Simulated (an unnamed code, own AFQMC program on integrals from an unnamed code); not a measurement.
# AlNH (doublet): AFQMC on the coupled-cluster ladder at distance Al1–N2 = 5.962 Å, cc-pVDZ, part 2 of 2

unnamed code, Gaussian basis, and an in-house AFQMC program on its integrals; all values are calculated; cc-pVDZ, frozen cores. The steps go on from the part before.

**9. CCSDT(Q) on UHF**

in.yaml

```yaml
crystal:
  periodic: [false, false, false]
  atoms:
    - {symbol: Al, position_ang: [0.000000, 0.080709, 4.202893]}
    - {symbol: N, position_ang: [0.000000, -0.397428, -1.739904]}
    - {symbol: H, position_ang: [0.000000, 0.316719, -2.462989]}
basis:
  gaussian: {orbitals: cc-pVDZ}
magnetization: {spin_polarized: true, initial_magnetization: 1}
correlation: {method: ccsdt_q, electrons: outside_noble_gas}
```

Started as:

```
dft run in.yaml --threads 1 --pin off --events-out ev --progress --plain --max-ram 1382MiB
```

Log (excerpt; [...] marks lines left out):

```text
Functional definition: HF
  name "HF"
  cite "Fock, Z. Phys. 61, 126 (1930) doi:10.1007/BF01340294"
  parent pbe
[...]
619 factors; integrals over basis functions are off by at most 1.6e-7 eV
[...]
mean field -8077.43307091 eV, -296.8401902753 hartree, gradient 7.4e-8 eV, S^2 1.777541; 30 other end points of the search recorded, 0 dependent functions left out
determinant -8077.43307091 eV, -296.8401902753 hartree, with singles and doubles -8082.05080879 eV, -297.0098890123 hartree
determinant -8077.43106499 eV, -296.8401165590 hartree, with singles and doubles -8082.04900766 eV, -297.0098228220 hartree
determinant -8077.41233675 eV, -296.8394283087 hartree, with singles and doubles -8082.03298393 eV, -297.0092339607 hartree
determinant -8076.53368502 eV, -296.8071384533 hartree, with singles and doubles -8081.42542454 eV, -296.9869065649 hartree
[...]
determinant -8077.43307091 eV, -296.8401902753 hartree, with singles and doubles -8082.05093559 eV, -297.0098936719 hartree
determinant -8077.43106499 eV, -296.8401165590 hartree, with singles and doubles -8082.04915395 eV, -297.0098281981 hartree
determinant -8077.41233675 eV, -296.8394283087 hartree, with singles and doubles -8082.03304354 eV, -297.0092361513 hartree
6 core orbitals not correlated: weight in the atoms' cores, before any rotation towards them, 1.000 or more for the frozen orbitals, at most 0.000 for the correlated occupied ones
reference -8077.43307091 eV, -296.8401902753 hartree; 5, 4 occupied and 26, 27 virtual orbitals, 619 factors
second order -3.64278550 eV of doubles, -0.00000000 eV of singles
cycle   1  -4.31715839 eV  change   -6.7e-1 eV  update   7.3e-2
[...]
cycle  47  -4.69393772 eV  change    2.0e-8 eV  update   9.7e-7
perturbative correction -0.00287948 eV, -0.0001058190 hartree
Total energy: -8082.12988811 eV, -297.0127951237 hartree
```

Run time: 32 s. Hardware: 1 thread of Arm Neoverse V2, shared host.

From the report: ⟨S²⟩ of the determinant 1.778 (pure doublet: 0.75); correlation -4.6968 eV; T1 0.010; largest double amplitude 0.11. The determinant is far from a pure spin state, so its energy mixes those of several spin states (harmless only where they are near-degenerate, as at dissociation).

**10. Phaseless AFQMC, CISD trial on UHF**

It reads the integrals that the CCSD(T) run on this determinant wrote.

Started as:

```
afqmc ham --method phaseless --trial cisd --walkers 60 --populations 1 --least-time 40 --time-step 0.005 --steps-per-block 50 --equilibration-blocks 40 --max-blocks 300 --target-error 0.00072 --factor-cut 1e-05 --start spin_pure --seed 1702 --release-times 0.24,0.51,0.99,1.62,2.4 --release-step 0.03 --release-every 4 --taylor-order 6
```

Log:

```text
orbitals 31  electrons 5 4  factors 187 of 362
reference energy -296.84019007 Eh
CCSD correlation -0.16970337 Eh in 21 cycles, weight of the determinant in the CISD state 0.8965
energy of the start -297.009279 Eh
 block  time / (1/Eh)  mean weight  energy / Eh
     1     0.250  1.0003  -297.008040
     2     0.500  0.9972  -297.008081
     3     0.750  0.9996  -297.010020
     4     1.000  1.0009  -297.010741
     5     1.250  1.0003  -297.011167
     6     1.500  0.9994  -297.014044
     7     1.750  0.9993  -297.010938
     8     2.000  1.0013  -297.009432
     9     2.250  1.0020  -297.010129
    10     2.500  1.0009  -297.011886
    11     2.750  1.0001  -297.009370
    16     4.000  0.9985  -297.009491
    21     5.250  1.0005  -297.014827
    26     6.500  0.9983  -297.017098
    31     7.750  0.9978  -297.012357
    36     9.000  1.0006  -297.018082
    41    10.250  1.0011  -297.012273
    46    11.500  0.9996  -297.010559
    51    12.750  1.0006  -297.009750
    56    14.000  1.0000  -297.011760
    61    15.250  0.9981  -297.012300
    66    16.500  0.9984  -297.011989
    71    17.750  0.9999  -297.012593
    76    19.000  0.9951  -297.015228
    81    20.250  1.0005  -297.015072
    86    21.500  0.9986  -297.012010
    91    22.750  1.0012  -297.010509
    96    24.000  1.0009  -297.014249
   101    25.250  0.9980  -297.011801
   106    26.500  0.9886  -297.011301
   111    27.750  0.9992  -297.011281
   116    29.000  0.9981  -297.015018
   121    30.250  1.0001  -297.010429
   126    31.500  0.9975  -297.009729
   131    32.750  1.0002  -297.012136
   136    34.000  0.9993  -297.013126
   141    35.250  0.9979  -297.011087
   146    36.500  1.0001  -297.013463
   151    37.750  1.0012  -297.012395
   156    39.000  0.9987  -297.010570
   161    40.250  1.0022  -297.010139
   166    41.500  1.0024  -297.010928
   171    42.750  0.9997  -297.011315
   176    44.000  0.9992  -297.016872
   181    45.250  1.0015  -297.011814
   186    46.500  1.0004  -297.011766
   191    47.750  1.0006  -297.011409
   196    49.000  0.9994  -297.020160
blocks merged  error / Eh  count
     1  0.000157  160
     2  0.000171  80
     4  0.000165  40
     8  0.000184  20
    16  0.000162  10
released: time / (1/Eh)  energy / Eh  error  mean overlap
  0.24  -297.012194  0.000334  1.0094
  0.51  -297.013073  0.000362  1.0023
  0.99  -297.013185  0.000359  0.9806
  1.62  -297.012656  0.000355  0.9544
  2.40  -297.013054  0.000437  0.9558
energy -297.012026 +/- 0.000184 Eh
```

Energy -8082.1089 ± 0.0050 eV. Caveats: constraint bias not in the error.

**11. Phaseless AFQMC, single-determinant trial on UHF**

It reads the integrals that the CCSD(T) run on this determinant wrote.

Started as:

```
afqmc ham --method phaseless --trial hf --walkers 120 --populations 1 --least-time 40 --time-step 0.005 --steps-per-block 20 --equilibration-blocks 160 --max-blocks 600 --target-error 0.00216 --factor-cut 1e-05 --start spin_pure --seed 4755 --taylor-order 6
```

Log:

```text
orbitals 31  electrons 5 4  factors 187 of 362
reference energy -296.84019007 Eh
CCSD correlation -0.16970337 Eh in 21 cycles, weight of the determinant in the CISD state 0.8965
energy of the start -296.840673 Eh
 block  time / (1/Eh)  mean weight  energy / Eh
     1     0.100  1.0021  -296.879582
     2     0.200  1.0020  -296.907753
     3     0.300  1.0011  -296.931336
     4     0.400  1.0017  -296.942925
     5     0.500  1.0006  -296.955456
     6     0.600  1.0004  -296.973224
     7     0.700  1.0006  -296.964937
     8     0.800  1.0016  -296.980287
     9     0.900  1.0007  -296.994412
    10     1.000  0.9980  -297.003027
    15     1.500  0.9995  -296.986858
    29     2.900  0.9988  -297.002474
    43     4.300  0.9997  -297.000983
    57     5.700  0.9998  -297.010181
    71     7.100  1.0007  -297.017436
    85     8.500  1.0019  -297.034114
    99     9.900  1.0008  -297.003409
   113    11.300  0.9993  -297.016724
   127    12.700  1.0005  -296.983334
   141    14.100  1.0000  -297.008685
   155    15.500  0.9996  -297.029408
   169    16.900  1.0020  -297.018587
   183    18.300  0.9996  -297.017848
   197    19.700  0.9997  -297.010877
   211    21.100  1.0003  -296.989450
   225    22.500  1.0002  -297.003480
   239    23.900  0.9998  -297.001135
   253    25.300  1.0007  -297.019131
   267    26.700  0.9983  -297.006666
   281    28.100  0.9993  -297.001346
   295    29.500  0.9991  -297.034205
   309    30.900  0.9998  -297.000465
   323    32.300  1.0006  -297.014396
   337    33.700  1.0002  -296.984577
   351    35.100  1.0019  -297.002122
   365    36.500  0.9996  -297.030900
   379    37.900  1.0015  -297.005851
   393    39.300  1.0005  -296.984891
   407    40.700  1.0002  -297.014833
   421    42.100  0.9990  -296.998251
   435    43.500  1.0026  -297.018142
   449    44.900  0.9997  -297.025288
   463    46.300  1.0012  -296.999804
   477    47.700  1.0006  -297.031975
   491    49.100  1.0015  -297.026769
   505    50.500  0.9998  -297.029643
   519    51.900  1.0007  -297.007978
   533    53.300  0.9998  -296.988272
   547    54.700  1.0010  -297.027860
blocks merged  error / Eh  count
     1  0.000762  400
     2  0.001015  200
     4  0.001315  100
     8  0.001656  50
    16  0.001870  25
    32  0.001817  12
energy -297.010974 +/- 0.001870 Eh
```

Energy -8082.0803 ± 0.0509 eV. Caveats: constraint bias not in the error.

**12. Phaseless AFQMC, single-determinant trial on ROHF**

It reads the integrals that the CCSD(T) run on this determinant wrote.

The command is unchanged.

Log:

```text
orbitals 31  electrons 5 4  factors 187 of 362
reference energy -296.65535219 Eh
CCSD correlation -0.31772667 Eh in 76 cycles, weight of the determinant in the CISD state 0.3512
energy of the start -296.655354 Eh
 block  time / (1/Eh)  mean weight  energy / Eh
     1     0.100  1.0027  -296.707320
     2     0.200  1.0023  -296.740488
     3     0.300  1.0019  -296.781068
     4     0.400  1.0021  -296.803756
     5     0.500  1.0006  -296.814886
     6     0.600  1.0008  -296.839835
     7     0.700  1.0005  -296.824077
     8     0.800  1.0025  -296.845421
     9     0.900  1.0011  -296.858103
    10     1.000  0.9972  -296.865389
    20     2.000  1.0009  -296.868546
    39     3.900  1.0004  -296.947604
    58     5.800  0.9991  -296.927564
    77     7.700  1.0002  -296.939938
    96     9.600  1.0033  -296.984850
   115    11.500  0.9979  -296.922192
   134    13.400  1.0016  -296.943358
   153    15.300  1.0001  -296.918509
   172    17.200  0.9987  -296.877667
   191    19.100  0.9981  -296.943852
   210    21.000  0.9988  -296.919587
   229    22.900  0.9999  -296.903192
   248    24.800  1.0003  -296.919476
   267    26.700  0.9962  -296.893127
   286    28.600  1.0015  -296.919580
   305    30.500  0.9991  -296.998336
   324    32.400  0.9980  -296.910471
   343    34.300  0.9993  -296.901218
   362    36.200  1.0012  -296.947681
   381    38.100  0.9969  -296.896510
   400    40.000  1.0022  -296.917362
   419    41.900  1.0011  -296.966500
   438    43.800  0.9978  -296.918760
   457    45.700  0.9999  -296.880455
   476    47.600  0.9988  -296.900181
   495    49.500  1.0015  -296.893736
   514    51.400  0.9991  -296.931777
   533    53.300  0.9975  -296.892061
   552    55.200  0.9980  -296.894391
   571    57.100  0.9992  -296.914721
   590    59.000  1.0010  -296.909886
   609    60.900  1.0003  -296.890835
   628    62.800  0.9988  -296.917686
   647    64.700  0.9991  -296.966866
   666    66.600  0.9993  -296.884496
   685    68.500  1.0002  -296.943525
   704    70.400  1.0002  -296.872649
   723    72.300  0.9996  -296.897773
   742    74.200  0.9999  -296.878257
blocks merged  error / Eh  count
     1  0.001486  600
     2  0.001955  300
     4  0.002498  150
     8  0.003147  75
    16  0.003713  37
    32  0.004521  18
    64  0.004248  9
energy -296.918035 +/- 0.004521 Eh
```

Energy -8079.5513 ± 0.1230 eV. Caveats: constraint bias not in the error; error above the target; amplitudes from another CCSD root; no end.

**13. AFQMC on the ladder**

On the UHF determinant, counted from CCSDT(Q) (a yardstick, not exact):

| level | energy (eV) | from CCSDT(Q) (kJ/mol) | statistical error (kJ/mol) |
| --- | --- | --- | --- |
| HF | -8077.4331 | +453.2 |  |
| MP2 | -8081.0758 | +101.7 |  |
| CCSD | -8082.0509 | +7.6 |  |
| CCSD(T) | -8082.1098 | +1.9 |  |
| CCSDT(Q) | -8082.1299 | 0.0 |  |
| Phaseless AFQMC, CISD trial, step 0.005, 60 walkers | -8082.1089 | +2.0 | 0.5 |
| Phaseless AFQMC, single-determinant trial, step 0.005, 120 walkers | -8082.0803 | +4.8 | 4.9 |

On the ROHF determinant, counted from CCSDT(Q) (a yardstick, not exact):

| level | energy (eV) | from CCSDT(Q) (kJ/mol) | statistical error (kJ/mol) |
| --- | --- | --- | --- |
| HF | -8072.4034 | +937.6 |  |
| MP2 | -8080.2563 | +179.9 |  |
| CCSD | -8082.0186 | +9.8 |  |
| CCSD(T) | -8082.4897 | -35.6 |  |
| CCSDT(Q) | -8082.1206 | 0.0 |  |
| Phaseless AFQMC, single-determinant trial, step 0.005, 120 walkers | -8079.5513 | +247.9 | 11.9 |

The functionals' totals stand on their own zeros and serve differences with other points: PBE -8091.920 eV; r2SCAN -8095.971 eV; PBE0 -8092.831 eV; B3LYP -8098.256 eV; wB97M-V -8096.615 eV; B2PLYP -8093.099 eV.

**14. What came out**

What follows sums up all 2 parts.

| quantity | value |
| --- | --- |
| CCSD(T) on UHF from CCSDT(Q) | +1.9 kJ/mol |
| Phaseless AFQMC, CISD trial on UHF from CCSDT(Q) | +2.0 ± 0.5 kJ/mol |
| Phaseless AFQMC, single-determinant trial on UHF from CCSDT(Q) | +4.8 ± 4.9 kJ/mol |
| CCSD(T) on ROHF from CCSDT(Q) | -35.6 kJ/mol |
| Phaseless AFQMC, single-determinant trial on ROHF from CCSDT(Q) | +247.9 ± 11.9 kJ/mol |

What this shows: On UHF the phaseless walk with the CISD trial lies +2.0 kJ/mol from CCSDT(Q), 4 times its error bar. Error bars are statistical and leave out the constraint, the time step and what remains of the start.
